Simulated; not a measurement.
# SiN (doublet): wB97M-V, B2PLYP over a scan of the distance Si1–N2, 6-31G

How well do these functionals follow the top wave-function level for SiN (doublet) over a scan of the distance Si1–N2?

Computed with an electronic-structure code, Gaussian basis. Level: 6-31G, all electrons in the functionals, frozen cores in the correlation of double hybrids and RPA.

To be run: wB97M-V, B2PLYP, at 1.222 Å; 1.375 Å; 1.564 Å; 1.712 Å; 1.889 Å; 2.174 Å; 2.443 Å; 2.842 Å; 3.370 Å; 4.295 Å; 5.367 Å.

27 further runs of the same task are left out: 6 for a known fault of the program, 12 that didn't finish, 9 set aside as unsound or not needed.

### Step 1. The system

The geometry derives from a PBE0/def2-TZVP stationary point (not a proven minimum). One bond is set to the value named and the two fragments are kept rigid.

2 atoms, charge 0, spin multiplicity 2.

Atoms are counted from 1 here; the program's logs count them from 0.

Bond lengths: Si1–N2 1.564 Å.

No dispersion term is added; wB97M-V holds VV10 nonlocal correlation.

The geometry shown and the zero of energy belong to the point 1.564 Å. The yardstick, FCI, and other wave-function levels (R restricted, U unrestricted, valence and pair active spaces) come from earlier runs.

### Step 2. wB97M-V, 1.222 Å

The input, in.yaml:

```yaml
crystal:
  periodic: [false, false, false]
  atoms:
    - {symbol: Si, position_ang: [0.000000, 0.000000, 0.000000]}
    - {symbol: N, position_ang: [0.000000, 0.000000, 1.222000]}
basis:
  gaussian: {orbitals: 6-31G}
magnetization: {spin_polarized: true, initial_magnetization: 1}
hamiltonian: {xc: {name: wB97M-V}}
output: {forces: true, orbitals: {seedname: orbitals}}
```

Command:

```sh
$ dft run in.yaml --threads 1 --pin off --events-out ev --progress --plain --max-ram 2393MiB
```

Output, cut to the lines that bear on the results:

```text
Functional definition: wB97M-V
  name "wB97M-V"
  cite "Mardirossian & Head-Gordon, J. Chem. Phys. 144, 214110 (2016) doi:10.1063/1.4952647"
  cite "Becke, J. Chem. Phys. 107, 8554 (1997) doi:10.1063/1.475007"
  cite "Vydrov & Van Voorhis, J. Chem. Phys. 133, 244103 (2010) doi:10.1063/1.3521275"
  # Of w^i u^j: cxij and so on, Table III.
[...]
  gx(w, u) = 1 - cx + cx01*u + cx10*w
  gss(w, u) = css00 + css04*u^4 + css10*w + css20*w^2 + css43*w^4*u^3
  gos(w, u) = cos00 + cos10*w + (cos20 + cos21*u)*w^2 + (cos60 + cos61*u)*w^6
[...]
      + integral(e_c_pw_mod_opposite_spin*gos(b97_w_opposite, b97_u_opposite)) + vv10(b, c)
277 factors; integrals over basis functions are off by at most 5.5e-5 eV
103 factors; integrals over basis functions are off by at most 3.2e-6 eV
[...]
mean field -9354.31695077 eV, -343.7648073569 hartree, gradient 2.8e-5 eV, S^2 0.757131; 0 other end points of the search recorded, 0 dependent functions left out
[...]
reference -9354.31697919 eV, -343.7648084016 hartree; 11, 10 occupied and 11, 12 virtual orbitals, 277 factors
Total energy: -9354.31697919 eV, -343.7648084016 hartree
Atom 0 at     0.000000     0.000000     0.000000 Å, force    -0.000000    -0.000000   -49.807598 eV/Å
Atom 1 at     0.000000     0.000000     1.222000 Å, force     0.000000     0.000000    49.807598 eV/Å
Dipole moment:     0.000000     0.000000    -0.267924 e Å
```

Run time: 1.9 s. Hardware: 1 thread of Arm Neoverse V2, shared host.

From the report: ⟨S²⟩ of the determinant 0.757 (pure doublet: 0.75).

### Step 3. wB97M-V, 1.375 Å

The input, in.yaml:

```yaml
crystal:
  periodic: [false, false, false]
  atoms:
    - {symbol: Si, position_ang: [0.000000, 0.000000, 0.000000]}
    - {symbol: N, position_ang: [0.000000, 0.000000, 1.375000]}
basis:
  gaussian: {orbitals: 6-31G}
magnetization: {spin_polarized: true, initial_magnetization: 1}
hamiltonian: {xc: {name: wB97M-V}}
output: {orbitals: {seedname: orbitals}}
```

Same command.

Output, cut to the lines that bear on the results:

```text
Functional definition: wB97M-V
  name "wB97M-V"
  cite "Mardirossian & Head-Gordon, J. Chem. Phys. 144, 214110 (2016) doi:10.1063/1.4952647"
  cite "Becke, J. Chem. Phys. 107, 8554 (1997) doi:10.1063/1.475007"
  cite "Vydrov & Van Voorhis, J. Chem. Phys. 133, 244103 (2010) doi:10.1063/1.3521275"
  # Of w^i u^j: cxij and so on, Table III.
[...]
  gx(w, u) = 1 - cx + cx01*u + cx10*w
  gss(w, u) = css00 + css04*u^4 + css10*w + css20*w^2 + css43*w^4*u^3
  gos(w, u) = cos00 + cos10*w + (cos20 + cos21*u)*w^2 + (cos60 + cos61*u)*w^6
[...]
      + integral(e_c_pw_mod_opposite_spin*gos(b97_w_opposite, b97_u_opposite)) + vv10(b, c)
275 factors; integrals over basis functions are off by at most 7.8e-5 eV
103 factors; integrals over basis functions are off by at most 2.8e-6 eV
[...]
mean field -9359.37386864 eV, -343.9506456610 hartree, gradient 1.9e-5 eV, S^2 0.761103; 1 other end points of the search recorded, 0 dependent functions left out
reference -9359.37389720 eV, -343.9506467105 hartree; 11, 10 occupied and 11, 12 virtual orbitals, 275 factors
Total energy: -9359.37389720 eV, -343.9506467105 hartree
```

It took 2 s on 1 thread of Arm Neoverse V2, shared host.

From the report: ⟨S²⟩ of the determinant 0.761 (pure doublet: 0.75).

### Step 4. wB97M-V, 1.564 Å

in.yaml, as its differences from that of step 3:

```diff
@@ -4,3 +4,3 @@
     - {symbol: Si, position_ang: [0.000000, 0.000000, 0.000000]}
-    - {symbol: N, position_ang: [0.000000, 0.000000, 1.375000]}
+    - {symbol: N, position_ang: [0.000000, 0.000000, 1.563809]}
 basis:
```

Launched as before.

Output, cut to the lines that bear on the results:

```text
Functional definition: wB97M-V
  name "wB97M-V"
  cite "Mardirossian & Head-Gordon, J. Chem. Phys. 144, 214110 (2016) doi:10.1063/1.4952647"
  cite "Becke, J. Chem. Phys. 107, 8554 (1997) doi:10.1063/1.475007"
  cite "Vydrov & Van Voorhis, J. Chem. Phys. 133, 244103 (2010) doi:10.1063/1.3521275"
  # Of w^i u^j: cxij and so on, Table III.
[...]
  gx(w, u) = 1 - cx + cx01*u + cx10*w
  gss(w, u) = css00 + css04*u^4 + css10*w + css20*w^2 + css43*w^4*u^3
  gos(w, u) = cos00 + cos10*w + (cos20 + cos21*u)*w^2 + (cos60 + cos61*u)*w^6
[...]
      + integral(e_c_pw_mod_opposite_spin*gos(b97_w_opposite, b97_u_opposite)) + vv10(b, c)
273 factors; integrals over basis functions are off by at most 1.0e-4 eV
103 factors; integrals over basis functions are off by at most 3.0e-6 eV
[...]
mean field -9361.27284679 eV, -344.0204318210 hartree, gradient 7.9e-6 eV, S^2 0.775721; 1 other end points of the search recorded, 0 dependent functions left out
reference -9361.27287514 eV, -344.0204328629 hartree; 11, 10 occupied and 11, 12 virtual orbitals, 273 factors
Total energy: -9361.27287514 eV, -344.0204328629 hartree
```

It took 2.6 s on 1 thread of Arm Neoverse V2, shared host.

From the report: ⟨S²⟩ of the determinant 0.776 (pure doublet: 0.75).

### Step 5. wB97M-V, 1.712 Å

The input, in.yaml:

```yaml
crystal:
  periodic: [false, false, false]
  atoms:
    - {symbol: Si, position_ang: [0.000000, 0.000000, 0.000000]}
    - {symbol: N, position_ang: [0.000000, 0.000000, 1.712000]}
basis:
  gaussian: {orbitals: 6-31G}
magnetization: {spin_polarized: true, initial_magnetization: 1}
hamiltonian: {xc: {name: wB97M-V}}
output: {forces: true, orbitals: {seedname: orbitals}}
```

Same command.

Output, cut to the lines that bear on the results:

```text
Functional definition: wB97M-V
  name "wB97M-V"
  cite "Mardirossian & Head-Gordon, J. Chem. Phys. 144, 214110 (2016) doi:10.1063/1.4952647"
  cite "Becke, J. Chem. Phys. 107, 8554 (1997) doi:10.1063/1.475007"
  cite "Vydrov & Van Voorhis, J. Chem. Phys. 133, 244103 (2010) doi:10.1063/1.3521275"
  # Of w^i u^j: cxij and so on, Table III.
[...]
  gx(w, u) = 1 - cx + cx01*u + cx10*w
  gss(w, u) = css00 + css04*u^4 + css10*w + css20*w^2 + css43*w^4*u^3
  gos(w, u) = cos00 + cos10*w + (cos20 + cos21*u)*w^2 + (cos60 + cos61*u)*w^6
[...]
      + integral(e_c_pw_mod_opposite_spin*gos(b97_w_opposite, b97_u_opposite)) + vv10(b, c)
272 factors; integrals over basis functions are off by at most 1.1e-4 eV
103 factors; integrals over basis functions are off by at most 3.2e-6 eV
[...]
mean field -9361.31409830 eV, -344.0219477859 hartree, gradient 2.1e-8 eV, S^2 0.773379; 4 other end points of the search recorded, 0 dependent functions left out
[...]
reference -9361.31412596 eV, -344.0219488024 hartree; 11, 10 occupied and 11, 12 virtual orbitals, 272 factors
Total energy: -9361.31412596 eV, -344.0219488024 hartree
Atom 0 at     0.000000     0.000000     0.000000 Å, force    -0.000000     0.000000     0.334575 eV/Å
Atom 1 at     0.000000     0.000000     1.712000 Å, force     0.000000    -0.000000    -0.334575 eV/Å
Dipole moment:     0.005923     0.075071    -0.549492 e Å
```

Run time: 9 s. Hardware: 1 thread of Arm Neoverse V2, shared host.

From the report: ⟨S²⟩ of the determinant 0.773 (pure doublet: 0.75).

From 1.564 Å: -0.041 eV.

### Step 6. wB97M-V, 1.889 Å

in.yaml, as its differences from that of step 5:

```diff
@@ -4,3 +4,3 @@
     - {symbol: Si, position_ang: [0.000000, 0.000000, 0.000000]}
-    - {symbol: N, position_ang: [0.000000, 0.000000, 1.712000]}
+    - {symbol: N, position_ang: [0.000000, 0.000000, 1.889000]}
 basis:
```

Launched as before.

Output, cut to the lines that bear on the results:

```text
Functional definition: wB97M-V
  name "wB97M-V"
  cite "Mardirossian & Head-Gordon, J. Chem. Phys. 144, 214110 (2016) doi:10.1063/1.4952647"
  cite "Becke, J. Chem. Phys. 107, 8554 (1997) doi:10.1063/1.475007"
  cite "Vydrov & Van Voorhis, J. Chem. Phys. 133, 244103 (2010) doi:10.1063/1.3521275"
  # Of w^i u^j: cxij and so on, Table III.
[...]
  gx(w, u) = 1 - cx + cx01*u + cx10*w
  gss(w, u) = css00 + css04*u^4 + css10*w + css20*w^2 + css43*w^4*u^3
  gos(w, u) = cos00 + cos10*w + (cos20 + cos21*u)*w^2 + (cos60 + cos61*u)*w^6
[...]
      + integral(e_c_pw_mod_opposite_spin*gos(b97_w_opposite, b97_u_opposite)) + vv10(b, c)
272 factors; integrals over basis functions are off by at most 1.2e-4 eV
103 factors; integrals over basis functions are off by at most 3.5e-6 eV
[...]
mean field -9360.91703771 eV, -344.0073560784 hartree, gradient 1.2e-5 eV, S^2 0.922151; 5 other end points of the search recorded, 0 dependent functions left out
[...]
reference -9360.91706466 eV, -344.0073570689 hartree; 11, 10 occupied and 11, 12 virtual orbitals, 272 factors
Total energy: -9360.91706466 eV, -344.0073570689 hartree
Atom 0 at     0.000000     0.000000     0.000000 Å, force    -0.000000     0.000000     3.495560 eV/Å
Atom 1 at     0.000000     0.000000     1.889000 Å, force     0.000000    -0.000000    -3.495560 eV/Å
Dipole moment:    -0.000000     0.000000    -0.568594 e Å
```

It took 6.5 s on 1 thread of Arm Neoverse V2, shared host.

From the report: ⟨S²⟩ of the determinant 0.922 (pure doublet: 0.75).

From 1.564 Å: +0.356 eV.

### Step 7. wB97M-V, 2.174 Å

in.yaml, as its differences from that of step 6:

```diff
@@ -4,3 +4,3 @@
     - {symbol: Si, position_ang: [0.000000, 0.000000, 0.000000]}
-    - {symbol: N, position_ang: [0.000000, 0.000000, 1.889000]}
+    - {symbol: N, position_ang: [0.000000, 0.000000, 2.174000]}
 basis:
```

Launched as before.

Output, cut to the lines that bear on the results:

```text
Functional definition: wB97M-V
  name "wB97M-V"
  cite "Mardirossian & Head-Gordon, J. Chem. Phys. 144, 214110 (2016) doi:10.1063/1.4952647"
  cite "Becke, J. Chem. Phys. 107, 8554 (1997) doi:10.1063/1.475007"
  cite "Vydrov & Van Voorhis, J. Chem. Phys. 133, 244103 (2010) doi:10.1063/1.3521275"
  # Of w^i u^j: cxij and so on, Table III.
[...]
  gx(w, u) = 1 - cx + cx01*u + cx10*w
  gss(w, u) = css00 + css04*u^4 + css10*w + css20*w^2 + css43*w^4*u^3
  gos(w, u) = cos00 + cos10*w + (cos20 + cos21*u)*w^2 + (cos60 + cos61*u)*w^6
[...]
      + integral(e_c_pw_mod_opposite_spin*gos(b97_w_opposite, b97_u_opposite)) + vv10(b, c)
272 factors; integrals over basis functions are off by at most 1.6e-4 eV
103 factors; integrals over basis functions are off by at most 3.0e-6 eV
[...]
mean field -9359.90145139 eV, -343.9700339694 hartree, gradient 2.4e-5 eV, S^2 1.494480; 3 other end points of the search recorded, 0 dependent functions left out
[...]
reference -9359.90147830 eV, -343.9700349585 hartree; 11, 10 occupied and 11, 12 virtual orbitals, 272 factors
Total energy: -9359.90147830 eV, -343.9700349585 hartree
Atom 0 at     0.000000     0.000000     0.000000 Å, force     0.000000     0.000000     3.297595 eV/Å
Atom 1 at     0.000000     0.000000     2.174000 Å, force    -0.000000    -0.000000    -3.297595 eV/Å
Dipole moment:    -0.000000     0.000000    -0.499506 e Å
```

Wall time 5 s (1 thread of Arm Neoverse V2, shared host).

From the report: ⟨S²⟩ of the determinant 1.494 (pure doublet: 0.75). The determinant is far from a pure spin state, so its energy mixes those of several spin states (harmless only where they are near-degenerate, as at dissociation).

From 1.564 Å: +1.371 eV.

### Step 8. wB97M-V, 2.443 Å

The input, in.yaml:

```yaml
crystal:
  periodic: [false, false, false]
  atoms:
    - {symbol: Si, position_ang: [0.000000, 0.000000, 0.000000]}
    - {symbol: N, position_ang: [0.000000, 0.000000, 2.443000]}
basis:
  gaussian: {orbitals: 6-31G}
magnetization: {spin_polarized: true, initial_magnetization: 1}
hamiltonian: {xc: {name: wB97M-V}}
output: {orbitals: {seedname: orbitals}}
```

Same command.

Output, cut to the lines that bear on the results:

```text
Functional definition: wB97M-V
  name "wB97M-V"
  cite "Mardirossian & Head-Gordon, J. Chem. Phys. 144, 214110 (2016) doi:10.1063/1.4952647"
  cite "Becke, J. Chem. Phys. 107, 8554 (1997) doi:10.1063/1.475007"
  cite "Vydrov & Van Voorhis, J. Chem. Phys. 133, 244103 (2010) doi:10.1063/1.3521275"
  # Of w^i u^j: cxij and so on, Table III.
[...]
  gx(w, u) = 1 - cx + cx01*u + cx10*w
  gss(w, u) = css00 + css04*u^4 + css10*w + css20*w^2 + css43*w^4*u^3
  gos(w, u) = cos00 + cos10*w + (cos20 + cos21*u)*w^2 + (cos60 + cos61*u)*w^6
[...]
      + integral(e_c_pw_mod_opposite_spin*gos(b97_w_opposite, b97_u_opposite)) + vv10(b, c)
272 factors; integrals over basis functions are off by at most 1.7e-4 eV
103 factors; integrals over basis functions are off by at most 3.0e-6 eV
[...]
mean field -9359.13982812 eV, -343.9420448306 hartree, gradient 2.5e-5 eV, S^2 1.868269; 4 other end points of the search recorded, 0 dependent functions left out
reference -9359.13985479 eV, -343.9420458109 hartree; 11, 10 occupied and 11, 12 virtual orbitals, 272 factors
Total energy: -9359.13985479 eV, -343.9420458109 hartree
```

Run time: 6 s. Hardware: 1 thread of Arm Neoverse V2, shared host.

From the report: ⟨S²⟩ of the determinant 1.868 (pure doublet: 0.75). The determinant is far from a pure spin state, so its energy mixes those of several spin states (harmless only where they are near-degenerate, as at dissociation).

From 1.564 Å: +2.133 eV.

### Step 9. wB97M-V, 2.842 Å

The input, in.yaml:

```yaml
crystal:
  periodic: [false, false, false]
  atoms:
    - {symbol: Si, position_ang: [0.000000, 0.000000, 0.000000]}
    - {symbol: N, position_ang: [0.000000, 0.000000, 2.842000]}
basis:
  gaussian: {orbitals: 6-31G}
magnetization: {spin_polarized: true, initial_magnetization: 1}
hamiltonian: {xc: {name: wB97M-V}}
output: {forces: true, orbitals: {seedname: orbitals}}
```

The command is unchanged.

Output, cut to the lines that bear on the results:

```text
Functional definition: wB97M-V
  name "wB97M-V"
  cite "Mardirossian & Head-Gordon, J. Chem. Phys. 144, 214110 (2016) doi:10.1063/1.4952647"
  cite "Becke, J. Chem. Phys. 107, 8554 (1997) doi:10.1063/1.475007"
  cite "Vydrov & Van Voorhis, J. Chem. Phys. 133, 244103 (2010) doi:10.1063/1.3521275"
  # Of w^i u^j: cxij and so on, Table III.
[...]
  gx(w, u) = 1 - cx + cx01*u + cx10*w
  gss(w, u) = css00 + css04*u^4 + css10*w + css20*w^2 + css43*w^4*u^3
  gos(w, u) = cos00 + cos10*w + (cos20 + cos21*u)*w^2 + (cos60 + cos61*u)*w^6
[...]
      + integral(e_c_pw_mod_opposite_spin*gos(b97_w_opposite, b97_u_opposite)) + vv10(b, c)
272 factors; integrals over basis functions are off by at most 2.0e-4 eV
103 factors; integrals over basis functions are off by at most 3.0e-6 eV
[...]
mean field -9358.53361086 eV, -343.9197667571 hartree, gradient 7.3e-6 eV, S^2 2.367022; 2 other end points of the search recorded, 0 dependent functions left out
[...]
reference -9358.53363703 eV, -343.9197677187 hartree; 11, 10 occupied and 11, 12 virtual orbitals, 272 factors
Total energy: -9358.53363703 eV, -343.9197677187 hartree
Atom 0 at     0.000000     0.000000     0.000000 Å, force     0.000000     0.000000     0.916987 eV/Å
Atom 1 at     0.000000     0.000000     2.842000 Å, force     0.000000     0.000000    -0.916987 eV/Å
Dipole moment:     0.000000     0.000000    -0.293543 e Å
```

Wall time 4.5 s (1 thread of Arm Neoverse V2, shared host).

From the report: ⟨S²⟩ of the determinant 2.367 (pure doublet: 0.75). The determinant is far from a pure spin state, so its energy mixes those of several spin states (harmless only where they are near-degenerate, as at dissociation).

From 1.564 Å: +2.739 eV.

### Step 10. wB97M-V, 3.370 Å

The input, in.yaml:

```yaml
crystal:
  periodic: [false, false, false]
  atoms:
    - {symbol: Si, position_ang: [0.000000, 0.000000, 0.000000]}
    - {symbol: N, position_ang: [0.000000, 0.000000, 3.370000]}
basis:
  gaussian: {orbitals: 6-31G}
magnetization: {spin_polarized: true, initial_magnetization: 1}
hamiltonian: {xc: {name: wB97M-V}}
output: {orbitals: {seedname: orbitals}}
```

The command is unchanged.

Output, cut to the lines that bear on the results:

```text
Functional definition: wB97M-V
  name "wB97M-V"
  cite "Mardirossian & Head-Gordon, J. Chem. Phys. 144, 214110 (2016) doi:10.1063/1.4952647"
  cite "Becke, J. Chem. Phys. 107, 8554 (1997) doi:10.1063/1.475007"
  cite "Vydrov & Van Voorhis, J. Chem. Phys. 133, 244103 (2010) doi:10.1063/1.3521275"
  # Of w^i u^j: cxij and so on, Table III.
[...]
  gx(w, u) = 1 - cx + cx01*u + cx10*w
  gss(w, u) = css00 + css04*u^4 + css10*w + css20*w^2 + css43*w^4*u^3
  gos(w, u) = cos00 + cos10*w + (cos20 + cos21*u)*w^2 + (cos60 + cos61*u)*w^6
[...]
      + integral(e_c_pw_mod_opposite_spin*gos(b97_w_opposite, b97_u_opposite)) + vv10(b, c)
272 factors; integrals over basis functions are off by at most 1.7e-4 eV
103 factors; integrals over basis functions are off by at most 3.1e-6 eV
[...]
mean field -9358.24721120 eV, -343.9092417638 hartree, gradient 6.2e-6 eV, S^2 2.639794; 2 other end points of the search recorded, 0 dependent functions left out
reference -9358.24723831 eV, -343.9092427599 hartree; 11, 10 occupied and 11, 12 virtual orbitals, 272 factors
Total energy: -9358.24723831 eV, -343.9092427599 hartree
```

It took 4.4 s on 1 thread of Arm Neoverse V2, shared host.

From the report: ⟨S²⟩ of the determinant 2.640 (pure doublet: 0.75). The determinant is far from a pure spin state, so its energy mixes those of several spin states (harmless only where they are near-degenerate, as at dissociation).

From 1.564 Å: +3.026 eV.

### Step 11. wB97M-V, 4.295 Å

in.yaml, as its differences from that of step 10:

```diff
@@ -4,3 +4,3 @@
     - {symbol: Si, position_ang: [0.000000, 0.000000, 0.000000]}
-    - {symbol: N, position_ang: [0.000000, 0.000000, 3.370000]}
+    - {symbol: N, position_ang: [0.000000, 0.000000, 4.295000]}
 basis:
```

The command is unchanged.

Output, cut to the lines that bear on the results:

```text
Functional definition: wB97M-V
  name "wB97M-V"
  cite "Mardirossian & Head-Gordon, J. Chem. Phys. 144, 214110 (2016) doi:10.1063/1.4952647"
  cite "Becke, J. Chem. Phys. 107, 8554 (1997) doi:10.1063/1.475007"
  cite "Vydrov & Van Voorhis, J. Chem. Phys. 133, 244103 (2010) doi:10.1063/1.3521275"
  # Of w^i u^j: cxij and so on, Table III.
[...]
  gx(w, u) = 1 - cx + cx01*u + cx10*w
  gss(w, u) = css00 + css04*u^4 + css10*w + css20*w^2 + css43*w^4*u^3
  gos(w, u) = cos00 + cos10*w + (cos20 + cos21*u)*w^2 + (cos60 + cos61*u)*w^6
[...]
      + integral(e_c_pw_mod_opposite_spin*gos(b97_w_opposite, b97_u_opposite)) + vv10(b, c)
272 factors; integrals over basis functions are off by at most 3.2e-4 eV
103 factors; integrals over basis functions are off by at most 3.4e-6 eV
[...]
mean field -9358.11390762 eV, -343.9043429475 hartree, gradient 3.4e-6 eV, S^2 2.741410; 2 other end points of the search recorded, 0 dependent functions left out
reference -9358.11393604 eV, -343.9043439919 hartree; 11, 10 occupied and 11, 12 virtual orbitals, 272 factors
Total energy: -9358.11393604 eV, -343.9043439919 hartree
```

Run time: 12 s. Hardware: 1 thread of Arm Neoverse V2, shared host.

From the report: ⟨S²⟩ of the determinant 2.741 (pure doublet: 0.75). The determinant is far from a pure spin state, so its energy mixes those of several spin states (harmless only where they are near-degenerate, as at dissociation).

From 1.564 Å: +3.159 eV.

### Step 12. wB97M-V, 5.367 Å

The input, in.yaml:

```yaml
crystal:
  periodic: [false, false, false]
  atoms:
    - {symbol: Si, position_ang: [0.000000, 0.000000, 0.000000]}
    - {symbol: N, position_ang: [0.000000, 0.000000, 5.367000]}
basis:
  gaussian: {orbitals: 6-31G}
magnetization: {spin_polarized: true, initial_magnetization: 1}
hamiltonian: {xc: {name: wB97M-V}}
output: {forces: true, orbitals: {seedname: orbitals}}
```

The command is unchanged.

Output, cut to the lines that bear on the results:

```text
Functional definition: wB97M-V
  name "wB97M-V"
  cite "Mardirossian & Head-Gordon, J. Chem. Phys. 144, 214110 (2016) doi:10.1063/1.4952647"
  cite "Becke, J. Chem. Phys. 107, 8554 (1997) doi:10.1063/1.475007"
  cite "Vydrov & Van Voorhis, J. Chem. Phys. 133, 244103 (2010) doi:10.1063/1.3521275"
  # Of w^i u^j: cxij and so on, Table III.
[...]
  gx(w, u) = 1 - cx + cx01*u + cx10*w
  gss(w, u) = css00 + css04*u^4 + css10*w + css20*w^2 + css43*w^4*u^3
  gos(w, u) = cos00 + cos10*w + (cos20 + cos21*u)*w^2 + (cos60 + cos61*u)*w^6
[...]
      + integral(e_c_pw_mod_opposite_spin*gos(b97_w_opposite, b97_u_opposite)) + vv10(b, c)
272 factors; integrals over basis functions are off by at most 1.4e-4 eV
103 factors; integrals over basis functions are off by at most 3.6e-6 eV
[...]
mean field -9358.08730986 eV, -343.9033654979 hartree, gradient 2.2e-10 eV, S^2 2.751439; 2 other end points of the search recorded, 0 dependent functions left out
[...]
reference -9358.08733923 eV, -343.9033665774 hartree; 11, 10 occupied and 11, 12 virtual orbitals, 272 factors
Total energy: -9358.08733923 eV, -343.9033665774 hartree
Atom 0 at     0.000000     0.000000     0.000000 Å, force    -0.000000     0.000000     0.009020 eV/Å
Atom 1 at     0.000000     0.000000     5.367000 Å, force     0.000000     0.000000    -0.009020 eV/Å
Dipole moment:    -0.000000    -0.000000    -0.002072 e Å
```

Wall time 33 s (1 thread of Arm Neoverse V2, shared host).

From the report: ⟨S²⟩ of the determinant 2.751 (pure doublet: 0.75). The determinant is far from a pure spin state, so its energy mixes those of several spin states (harmless only where they are near-degenerate, as at dissociation).

From 1.564 Å: +3.186 eV.

[end of part 1 of 2]
